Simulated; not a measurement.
# CH4+ (doublet): correlated methods under varied settings at a displaced geometry (v2)

Aim: run CH4+ (doublet) at one geometry under a spread of methods and options, and see what each costs and gives.

Computed with an electronic-structure code, Gaussian basis. Level: the settings change from run to run.

13 further runs of the same task are left out: 1 for a mislabelled method, 3 that didn't finish, 9 set aside as unsound or not needed.

**1. The system**

The geometry is a PBE0/def2-TZVP stationary point (not a proven minimum) with its atoms shifted at random (size 0.100 Å).

5 atoms, charge 1, spin multiplicity 2.

Atoms are counted from 1 here; the program's logs count them from 0.

Bond lengths: C1–H2 1.092 Å, C1–H3 1.171 Å, C1–H4 1.056 Å, C1–H5 1.213 Å. Angles: H2–C1–H3 94.7°, H2–C1–H4 96.1°, H2–C1–H5 156.9°, H3–C1–H4 136.2°, H3–C1–H5 93.6°, H4–C1–H5 92.7°.

**2. BCCD(T) on ROHF/def2-mTZVP**

Contents of in.yaml:

```yaml
crystal:
  periodic: [false, false, false]
  atoms:
    - {symbol: C, position_ang: [0.023026, 0.012154, 0.002804]}
    - {symbol: H, position_ang: [0.222801, 0.770520, 0.762377]}
    - {symbol: H, position_ang: [-0.439427, -0.756941, 0.754425]}
    - {symbol: H, position_ang: [-0.344342, 0.679060, -0.728481]}
    - {symbol: H, position_ang: [0.286592, -0.837471, -0.821728]}
basis:
  gaussian: {orbitals: def2-mTZVP}
total_charge: 1
magnetization: {spin_polarized: false, initial_magnetization: 1}
correlation: {method: bccd_t, electrons: outside_noble_gas}
```

Started as:

```bash
$ dft run in.yaml --threads 1 --pin off --events-out ev --progress --plain --max-ram 2393MiB
```

Log:

```text
Functional definition: HF
  name "HF"
  cite "Fock, Z. Phys. 61, 126 (1930) doi:10.1007/BF01340294"
  parent pbe
  exchange = exact_x
  correlation = 0
321 factors; integrals over basis functions are off by at most 1.0e-3 eV
mean field evaluation 1: about -1080.0913 eV, gradient 2.5e1 eV
mean field evaluation 2: about -1080.0915 eV, gradient 2.5e1 eV
mean field evaluation 4: about -1081.5675 eV, gradient 9.8e-1 eV
mean field evaluation 8: about -1081.5706 eV, gradient 1.7e-4 eV
mean field -1081.57062074 eV, -39.7469871973 hartree, gradient 1.1e-6 eV, S^2 0.750000; 0 other end points of the search recorded, 0 dependent functions left out
mean field evaluation 16: about -1080.0848 eV, gradient 1.9e1 eV
1 core orbitals not correlated: weight in the atoms' cores, before any rotation towards them, 1.000 or more for the frozen orbitals, at most 0.000 for the correlated occupied ones
reference -1081.57062074 eV, -39.7469871973 hartree; 4, 3 occupied and 26, 27 virtual orbitals, 321 factors
second order -3.38992992 eV of doubles, -0.04697802 eV of singles
cycle   1  -3.85186352 eV  change   -4.1e-1 eV  update   4.4e-2
cycle   2  -3.99405649 eV  change   -1.4e-1 eV  update   1.6e-2
cycle   3  -4.01291338 eV  change   -1.9e-2 eV  update   5.0e-3
cycle   4  -4.01343281 eV  change   -5.2e-4 eV  update   2.0e-3
cycle   5  -4.01310054 eV  change    3.3e-4 eV  update   8.1e-4
cycle   6  -4.01297336 eV  change    1.3e-4 eV  update   3.1e-4
cycle   7  -4.01297241 eV  change    9.6e-7 eV  update   1.2e-4
cycle   8  -4.01295868 eV  change    1.4e-5 eV  update   6.2e-5
cycle   9  -4.01296923 eV  change   -1.1e-5 eV  update   2.5e-5
cycle  10  -4.01297288 eV  change   -3.6e-6 eV  update   6.9e-6
perturbative correction -0.08886018 eV, -0.0032655516 hartree
Total energy: -1085.67245380 eV, -39.8977267820 hartree
```

Wall time 0.42 s (1 thread of Arm Neoverse V1, shared host).

From the report: correlation -4.1018 eV; largest double amplitude 0.04.

**3. MP2 on ROHF/def2-SVP**

Edit in.yaml of step 2 so:

```diff
@@ -9,5 +9,6 @@
 basis:
-  gaussian: {orbitals: def2-mTZVP}
+  gaussian: {orbitals: def2-SVP}
 total_charge: 1
 magnetization: {spin_polarized: false, initial_magnetization: 1}
-correlation: {method: bccd_t, electrons: outside_noble_gas}
+correlation: {method: mp2, electrons: valence}
+output: {forces: true}
```

Same command.

Log, shortened:

```text
Functional definition: HF
  name "HF"
  cite "Fock, Z. Phys. 61, 126 (1930) doi:10.1007/BF01340294"
  parent pbe
[...]
355 factors; integrals over basis functions are off by at most 1.1e-3 eV
[...]
mean field -1080.65346826 eV, -39.7132824654 hartree, gradient 7.0e-7 eV, S^2 0.750000; 0 other end points of the search recorded, 0 dependent functions left out
[...]
1 core orbitals not correlated: weight in the atoms' cores, before any rotation towards them, 1.000 or more for the frozen orbitals, at most 0.000 for the correlated occupied ones
reference -1080.65346826 eV, -39.7132824654 hartree; 4, 3 occupied and 29, 30 virtual orbitals, 355 factors
second order -3.74766538 eV of doubles, -0.05528349 eV of singles
[...]
Total energy: -1084.45641713 eV, -39.8530382587 hartree
Atom 0 at     0.023026     0.012154     0.002804 Å, force    -0.458886    -4.004254     0.376003 eV/Å
Atom 1 at     0.222801     0.770520     0.762377 Å, force     0.827243     0.470085     0.692876 eV/Å
Atom 2 at    -0.439427    -0.756941     0.754425 Å, force     0.508926     0.639521    -0.882021 eV/Å
Atom 3 at    -0.344342     0.679060    -0.728481 Å, force    -0.902673     1.503677    -1.827425 eV/Å
Atom 4 at     0.286592    -0.837471    -0.821728 Å, force     0.025390     1.390971     1.640566 eV/Å
Dipole moment:    -0.035132    -0.077297    -0.019430 e Å
```

Wall time 0.24 s (1 thread of Arm Neoverse V1, shared host).

**4. CASCI(3,2)/cc-pVDZ**

Edit in.yaml of step 3 so:

```diff
@@ -9,6 +9,5 @@
 basis:
-  gaussian: {orbitals: def2-SVP}
+  gaussian: {orbitals: cc-pVDZ}
 total_charge: 1
 magnetization: {spin_polarized: false, initial_magnetization: 1}
-correlation: {method: mp2, electrons: valence}
-output: {forces: true}
+correlation: {active_space: {window: {electrons: 3, orbitals: 2}, fixed_orbitals: true}}
```

Launched as before.

Log:

```text
Functional definition: HF
  name "HF"
  cite "Fock, Z. Phys. 61, 126 (1930) doi:10.1007/BF01340294"
  parent pbe
  exchange = exact_x
  correlation = 0
301 factors; integrals over basis functions are off by at most 1.0e-3 eV
mean field evaluation 1: about -1080.3779 eV, gradient 2.1e1 eV
mean field evaluation 2: about -1080.3775 eV, gradient 2.1e1 eV
mean field evaluation 4: about -1081.5221 eV, gradient 9.6e-1 eV
mean field evaluation 8: about -1081.5254 eV, gradient 1.9e-6 eV
mean field -1081.52539628 eV, -39.7453252290 hartree, gradient 2.7e-6 eV, S^2 0.750000; 0 other end points of the search recorded, 0 dependent functions left out
reference -1081.52539628 eV, -39.7453252290 hartree; 5, 4 occupied and 29, 30 virtual orbitals, 301 factors
state -1081.52539628 eV, -39.7453252290 hartree
Total energy: -1081.52539628 eV, -39.7453252290 hartree
```

Run time: 0.09 s. Hardware: 1 thread of Arm Neoverse V1, shared host.

From the report: 2 determinants; active occupations 2.00, 1.00. With so small a space the active step adds no correlation: the energy is the mean field's.

**5. CCSD on ROHF/STO-3G**

Edit in.yaml of step 4 so:

```diff
@@ -9,5 +9,6 @@
 basis:
-  gaussian: {orbitals: cc-pVDZ}
+  gaussian: {orbitals: STO-3G}
 total_charge: 1
 magnetization: {spin_polarized: false, initial_magnetization: 1}
-correlation: {active_space: {window: {electrons: 3, orbitals: 2}, fixed_orbitals: true}}
+correlation: {method: ccsd, electrons: all}
+scf: {lower_state_search: full}
```

Launched as before.

Log, shortened:

```text
Functional definition: HF
  name "HF"
  cite "Fock, Z. Phys. 61, 126 (1930) doi:10.1007/BF01340294"
  parent pbe
[...]
115 factors; integrals over basis functions are off by at most 1.2e-5 eV
[...]
mean field -1068.76177389 eV, -39.2762707577 hartree, gradient 1.7e-6 eV, S^2 0.750000; 3 other end points of the search recorded, 0 dependent functions left out
reference -1068.76177389 eV, -39.2762707577 hartree; 5, 4 occupied and 4, 5 virtual orbitals, 115 factors
second order -1.41518586 eV of doubles, -0.01297799 eV of singles
cycle   1  -1.80735029 eV  change   -3.8e-1 eV  update   4.7e-2
[...]
cycle  10  -2.01077242 eV  change    6.1e-6 eV  update   1.2e-6
Total energy: -1070.77254631 eV, -39.3501652812 hartree
```

Wall time 0.12 s (1 thread of Arm Neoverse V1, shared host).

From the report: correlation -2.0108 eV; T1 0.007; largest double amplitude 0.06.

**6. HF/cc-pVDZ**

Edit in.yaml of step 5 so:

```diff
@@ -9,6 +9,7 @@
 basis:
-  gaussian: {orbitals: STO-3G}
+  gaussian: {orbitals: cc-pVDZ, point_charges: [{charge: -1.00, position_ang: [4.367, 0.464, 0.716]}]}
 total_charge: 1
 magnetization: {spin_polarized: false, initial_magnetization: 1}
-correlation: {method: ccsd, electrons: all}
-scf: {lower_state_search: full}
+hamiltonian: {xc: hf}
+accuracy: high
+output: {forces: true, orbitals: {seedname: orbitals}}
```

Same command.

Log, shortened:

```text
Functional definition: HF
  name "HF"
  cite "Fock, Z. Phys. 61, 126 (1930) doi:10.1007/BF01340294"
  parent pbe
[...]
743 factors; integrals over basis functions are off by at most 2.9e-9 eV
[...]
mean field -1084.64801717 eV, -39.8600794300 hartree, gradient 2.5e-8 eV, S^2 0.750000; 0 other end points of the search recorded, 0 dependent functions left out
[...]
reference -1084.64801717 eV, -39.8600794300 hartree; 5, 4 occupied and 29, 30 virtual orbitals, 743 factors
Total energy: -1084.64801717 eV, -39.8600794300 hartree
Atom 0 at     0.023026     0.012154     0.002804 Å, force    -0.588918    -3.910284     0.357552 eV/Å
Atom 1 at     0.222801     0.770520     0.762377 Å, force     1.117636     0.286735     0.563362 eV/Å
Atom 2 at    -0.439427    -0.756941     0.754425 Å, force     0.666414     0.856828    -1.109662 eV/Å
Atom 3 at    -0.344342     0.679060    -0.728481 Å, force    -0.782496     1.275693    -1.577012 eV/Å
Atom 4 at     0.286592    -0.837471    -0.821728 Å, force     0.244040     1.558728     1.868192 eV/Å
Dipole moment:     0.017529    -0.065561    -0.010365 e Å
```

Wall time 0.33 s (1 thread of Arm Neoverse V1, shared host).

**7. MRCISD+Q(3,5)/STO-3G**

Edit in.yaml of step 6 so:

```diff
@@ -9,7 +9,6 @@
 basis:
-  gaussian: {orbitals: cc-pVDZ, point_charges: [{charge: -1.00, position_ang: [4.367, 0.464, 0.716]}]}
+  gaussian: {orbitals: STO-3G}
 total_charge: 1
 magnetization: {spin_polarized: false, initial_magnetization: 1}
-hamiltonian: {xc: hf}
-accuracy: high
-output: {forces: true, orbitals: {seedname: orbitals}}
+correlation: {method: fic_mrcisd_q, electrons: valence, active_space: {window: {electrons: 3, orbitals: 5}}}
+scf: {lower_state_search: off}
```

The command is unchanged.

Log, shortened:

```text
Functional definition: HF
  name "HF"
  cite "Fock, Z. Phys. 61, 126 (1930) doi:10.1007/BF01340294"
  parent pbe
[...]
115 factors; integrals over basis functions are off by at most 1.2e-5 eV
[...]
mean field -1068.76177389 eV, -39.2762707577 hartree, gradient 1.7e-6 eV, S^2 0.750000; 0 other end points of the search recorded, 0 dependent functions left out
reference -1068.76177389 eV, -39.2762707577 hartree; 5, 4 occupied and 4, 5 virtual orbitals, 115 factors
state -1069.32776703 eV, -39.2970706221 hartree
contracted CI cycle   1: correlation 0.00000000 eV, 0.0000000000 hartree, residual 8.38e0 eV
contracted CI cycle   2: correlation -1.33740543 eV, -0.0491487430 hartree, residual 1.84e0 eV
contracted CI cycle   3: correlation -1.41026156 eV, -0.0518261564 hartree, residual 4.35e-1 eV
contracted CI cycle   4: correlation -1.41528342 eV, -0.0520107063 hartree, residual 1.56e-1 eV
contracted CI cycle   5: correlation -1.41581445 eV, -0.0520302213 hartree, residual 4.08e-2 eV
contracted CI cycle   6: correlation -1.41585165 eV, -0.0520315884 hartree, residual 9.77e-3 eV
contracted CI cycle   7: correlation -1.41585396 eV, -0.0520316734 hartree, residual 2.88e-3 eV
contracted CI cycle   8: correlation -1.41585414 eV, -0.0520316800 hartree, residual 6.41e-4 eV
state -1069.32776703 eV, -39.2970706221 hartree; corrected -1070.78931379 eV, -39.3507814749 hartree
Total energy: -1070.78931379 eV, -39.3507814749 hartree
Checks for a lower state left out: stability, starts, cluster_reference, orbital_swaps, neighbouring_geometries, increment
```

Run time: 0.21 s. Hardware: 1 thread of Arm Neoverse V1, shared host.

From the report: 50 determinants; active occupations 1.98, 1.00, 0.02, 0.01, 0.00.

**8. CASSCF(3,8)/def2-SVP**

Edit in.yaml of step 7 so:

```diff
@@ -9,6 +9,6 @@
 basis:
-  gaussian: {orbitals: STO-3G}
+  gaussian: {orbitals: def2-SVP}
 total_charge: 1
 magnetization: {spin_polarized: false, initial_magnetization: 1}
-correlation: {method: fic_mrcisd_q, electrons: valence, active_space: {window: {electrons: 3, orbitals: 5}}}
-scf: {lower_state_search: off}
+correlation: {active_space: {window: {electrons: 3, orbitals: 8}}}
+output: {forces: true}
```

The command is unchanged.

Log, shortened:

```text
Functional definition: HF
  name "HF"
  cite "Fock, Z. Phys. 61, 126 (1930) doi:10.1007/BF01340294"
  parent pbe
[...]
355 factors; integrals over basis functions are off by at most 1.1e-3 eV
[...]
mean field -1080.65346826 eV, -39.7132824654 hartree, gradient 7.0e-7 eV, S^2 0.750000; 0 other end points of the search recorded, 0 dependent functions left out
reference -1080.65346826 eV, -39.7132824654 hartree; 5, 4 occupied and 29, 30 virtual orbitals, 355 factors
state -1081.67220807 eV, -39.7507204629 hartree
the orbitals are reached from a further start. From the first start the search ends at -1081.65126736 eV, -39.7499509060 hartree
[...]
Total energy: -1081.67220807 eV, -39.7507204629 hartree
Atom 0 at     0.023026     0.012154     0.002804 Å, force    -0.405992    -3.729604     0.376955 eV/Å
Atom 1 at     0.222801     0.770520     0.762377 Å, force     0.842287     0.343427     0.481887 eV/Å
Atom 2 at    -0.439427    -0.756941     0.754425 Å, force     0.409011     0.533681    -0.847247 eV/Å
Atom 3 at    -0.344342     0.679060    -0.728481 Å, force    -0.859872     1.323851    -1.710125 eV/Å
Atom 4 at     0.286592    -0.837471    -0.821728 Å, force     0.014567     1.528646     1.698530 eV/Å
Dipole moment:    -0.032369    -0.078235    -0.030984 e Å
```

It took 1.4 s on 1 thread of Arm Neoverse V1, shared host.

From the report: 224 determinants; active occupations 1.97, 1.00, 0.02, 0.01, 0.00, 0.00, 0.00, 0.00.

**9. CASSCF(1,5)/cc-pVDZ**

Edit in.yaml of step 8 so:

```diff
@@ -9,6 +9,7 @@
 basis:
-  gaussian: {orbitals: def2-SVP}
+  gaussian: {orbitals: cc-pVDZ}
 total_charge: 1
 magnetization: {spin_polarized: false, initial_magnetization: 1}
-correlation: {active_space: {window: {electrons: 3, orbitals: 8}}}
+correlation: {active_space: {window: {electrons: 1, orbitals: 5}, states: [{multiplicity: 2, weights: [0.5, 1, 1, 1]}], root: 1}}
+scf: {lower_state_search: light}
 output: {forces: true}
```

The command is unchanged.

Log, shortened:

```text
Functional definition: HF
  name "HF"
  cite "Fock, Z. Phys. 61, 126 (1930) doi:10.1007/BF01340294"
  parent pbe
[...]
644 factors; integrals over basis functions are off by at most 1.6e-7 eV
[...]
mean field -1081.52540596 eV, -39.7453255847 hartree, gradient 2.7e-6 eV, S^2 0.750000; 0 other end points of the search recorded, 0 dependent functions left out
reference -1081.52540596 eV, -39.7453255847 hartree; 5, 4 occupied and 29, 30 virtual orbitals, 644 factors
state -1081.29935736 eV, -39.7370184521 hartree
state -1072.94805605 eV, -39.4301137897 hartree
state -1070.57820070 eV, -39.3430232118 hartree
state -1067.99761946 eV, -39.2481886003 hartree
[...]
Total energy: -1072.94805605 eV, -39.4301137897 hartree
Atom 0 at     0.023026     0.012154     0.002804 Å, force     0.276267    -0.438134     2.650935 eV/Å
Atom 1 at     0.222801     0.770520     0.762377 Å, force    -3.985898     3.029070     3.240121 eV/Å
Atom 2 at    -0.439427    -0.756941     0.754425 Å, force     4.115841    -2.020078     1.201861 eV/Å
Atom 3 at    -0.344342     0.679060    -0.728481 Å, force     3.535974     2.963174    -3.975987 eV/Å
Atom 4 at     0.286592    -0.837471    -0.821728 Å, force    -3.942184    -3.534031    -3.116930 eV/Å
Dipole moment:    -0.085417     0.052848     0.081128 e Å
```

Run time: 0.84 s. Hardware: 1 thread of Arm Neoverse V1, shared host.

From the report: 5 determinants; active occupations (of the averaged states) 0.29, 0.29, 0.29, 0.14, 0.00.

**10. BCCD(T) on UHF/cc-pVDZ**

Edit in.yaml of step 9 so:

```diff
@@ -11,5 +11,4 @@
 total_charge: 1
-magnetization: {spin_polarized: false, initial_magnetization: 1}
-correlation: {active_space: {window: {electrons: 1, orbitals: 5}, states: [{multiplicity: 2, weights: [0.5, 1, 1, 1]}], root: 1}}
-scf: {lower_state_search: light}
-output: {forces: true}
+magnetization: {spin_polarized: true, initial_magnetization: 1}
+correlation: {method: bccd_t, electrons: all}
+accuracy: high
```

Same command.

Log, shortened:

```text
Functional definition: HF
  name "HF"
  cite "Fock, Z. Phys. 61, 126 (1930) doi:10.1007/BF01340294"
  parent pbe
[...]
743 factors; integrals over basis functions are off by at most 2.9e-9 eV
[...]
mean field -1081.61591239 eV, -39.7486516346 hartree, gradient 2.8e-8 eV, S^2 0.756645; 0 other end points of the search recorded, 0 dependent functions left out
reference -1081.61591239 eV, -39.7486516346 hartree; 5, 4 occupied and 29, 30 virtual orbitals, 743 factors
second order -3.75167310 eV of doubles, -0.00000000 eV of singles
cycle   1  -4.23676232 eV  change   -4.9e-1 eV  update   4.2e-2
[...]
cycle  23  -4.39609837 eV  change  -3.4e-10 eV  update  6.8e-10
perturbative correction -0.09509707 eV, -0.0034947527 hartree
Total energy: -1086.10710782 eV, -39.9137000225 hartree
```

Run time: 1.6 s. Hardware: 1 thread of Arm Neoverse V1, shared host.

From the report: ⟨S²⟩ of the determinant 0.757 (pure doublet: 0.75); correlation -4.4912 eV; largest double amplitude 0.04.

**11. All runs side by side**

Where basis and cores are those of an earlier UCCSDT(Q)/cc-pVDZ run (-1086.0588 eV), and the state is the same kind, the miss against it is given.

```
                                             level         correlated  functions  energy (eV)  from UCCSDT(Q) (meV)    time
                        BCCD(T) on ROHF/def2-mTZVP  outside noble gas         31   -1085.6725                        0.42 s
                              MP2 on ROHF/def2-SVP            valence         34   -1084.4564                        0.24 s
                                CASCI(3,2)/cc-pVDZ                            34   -1081.5254                4533.4  0.09 s
                               CCSD on ROHF/STO-3G                all          9   -1070.7725                        0.12 s
                HF/cc-pVDZ (beside a point charge)                            34   -1084.6480                        0.33 s
                              MRCISD+Q(3,5)/STO-3G            valence          9   -1070.7893                        0.21 s
                              CASSCF(3,8)/def2-SVP                            34   -1081.6722                         1.4 s
CASSCF(1,5)/cc-pVDZ (excited root 1 of an average)                            34   -1072.9481                        0.84 s
                            BCCD(T) on UHF/cc-pVDZ                all         34   -1086.1071                         1.6 s
```

**12. Results**

| quantity | value |
| --- | --- |
| runs | 9 |
| quickest | CASCI(3,2)/cc-pVDZ, 0.09 s |
| slowest | BCCD(T) on UHF/cc-pVDZ, 1.6 s |

What this shows: Total energies in different bases, with other cores or another treatment of relativity can't be set against each other. BCCD(T) on UHF/cc-pVDZ took 18 times as long as CASCI(3,2)/cc-pVDZ; the jobs differ in more than the method. Hartree-Fock, CASSCF and CASCI lack dynamic correlation by design.
